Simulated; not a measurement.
**Question.** Rh (fcc (Cu type), Fm-3m) is relaxed with DFT-r²SCAN+D4 with PAW potentials. What lattice parameters of the conventional cell result?

**Answer.** a = 3.788 Å.

Measured, for comparison: a (Å) 3.794 [static lattice; 0 K; as given in Daniel Mejia-Rodriguez, S. B. Trickey, Physical review. B. (2018), arXiv:1807.09216] against 3.788. The calculation is for a static lattice.

The r²SCAN+D4 relaxation kept the symmetry of its start. The run is not spin-polarised. The pairwise dispersion correction was not fitted to metals.

Potentials: the earlier of the program's two PAW sets. The files were generated under PBE; for other functionals the program regenerates the frozen cores, and for LDA and PBEsol the local potential too.
